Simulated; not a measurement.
**Data sheet: CeO2 (DFT)**

CeO2:
```
CELL_PARAMETERS angstrom
      0.00000     2.67933     2.67933
      2.67933     0.00000     2.67933
      2.67933     2.67933     0.00000
ATOMIC_POSITIONS crystal
  Ce 0.00000 0.00000 0.00000
  O  0.25000 0.25000 0.25000
  O  0.75000 0.75000 0.75000
```

Space group Fm-3m (No. 225), fluorite; conventional cell a = b = c = 5.3587 Å, α = β = γ = 90.00°.

Method: LDA in a plane-wave PAW code. Geometry: relaxed at this level of theory. Other levels are named where they apply.

Cell and energy:

- Volume per atom = 12.82 Å³
- Density = 7.43 g/cm³
- Formation energy from the elements (no fitted shifts) = -345 kJ/mol of atoms

Electronic structure:

* **Band gap**: 2.02 eV (indirect)
* **Valence-band maximum**: on the K–Γ line, 28 % of the way from K
* **Conduction-band minimum**: at L (4 equivalent valleys)
* **Smallest direct gap on the standard path**: 2.12 eV
* **Electron effective mass**: 1.2, 10, 10 mₑ (principal values)
* **Weight of the conduction-edge state by species (Voronoi cells)**: Ce 93 %, O 7 %
* **Hole effective mass**: 1.1, 1.2, 1.9 mₑ (principal values)
* **Weight of the valence-edge state by species (Voronoi cells)**: O 85 %, Ce 15 %

Mechanics:

- Bulk modulus (Birch–Murnaghan fit): 206 GPa
- Pressure derivative B′: 4.4
- Elastic constants (relaxed ions, GPa): C11 = 377, C12 = 121, C44 = 67.9
- Mechanical stability: stable (all eigenvalues of C positive)
- Hill bulk and shear moduli: 206 and 87.9 GPa
- Young's modulus: 231 GPa
- Poisson's ratio: 0.31
- Debye temperature from the elastic constants: 490 K

Dielectric response:

- Electronic dielectric constant ε∞ (DFPT): 7.72
- Static dielectric constant ε0 (ions relaxed, cell fixed): 26.7
- Born charges (a third of the trace): Ce +5.77, O -2.88 e

Phonons:

- Highest zone-centre frequency (without LO–TO term): 13.40 THz
- Zone-centre stability: no imaginary mode at Γ
- Dynamical stability on the path: stable (no imaginary branch)
- Zero-point energy: 57.7 meV/atom
- Vibrational entropy at 300 K: 20.6 J/(K·mol of atoms)

Measured values beside these (the calculation is for a static lattice, so differences also hold thermal and zero-point effects unless the basis says static lattice):

| quantity | measured | LDA | basis and source |
|---|---|---|---|
| a (Å) | 5.391 | 5.359 | 0 K or low temperature; 0 K; extrapolated to 0 K; as given in arXiv:2411.06536 |
| B₀ (GPa) | 220 | 206 | room temperature; as given in High Pressure Brillouin Spectroscopy and X-ray Diffraction of Cerium Dioxide, PMC8269805 |
| ε∞ | 5.31 | 7.72 | temperature not stated; as given in Toward a consistent prediction of defect chemistry in CeO2 (PMC9835833) |
| C11 (GPa) | 403 | 377 | temperature not stated; as given in Atomistic and experimental study on thermal conductivity of bulk and porous cerium dioxide (PMC6474893) |
| C12 (GPa) | 105 | 121 | temperature not stated; as given in Atomistic and experimental study on thermal conductivity of bulk and porous cerium dioxide (PMC6474893) |
| C44 (GPa) | 60.0 | 67.9 | temperature not stated; as given in Atomistic and experimental study on thermal conductivity of bulk and porous cerium dioxide (PMC6474893) |
| ΔH_f (eV/atom) | -3.76 | -3.58 | room temperature; 298 K; as given in CRC Handbook of Chemistry and Physics, Standard Thermodynamic Properties of Chemical Substances |

The cell was relaxed with LDA under the symmetry of its start. No spin polarisation was allowed. The 4f shell is in the valence. No Hubbard U is applied. The references are the lowest solids computed at this level, not always the standard phases (solids in place of the gases). Scalar-relativistic: spin–orbit coupling is off unless named, which matters more the heavier the elements.

Potentials: the later of the program's two PAW sets.
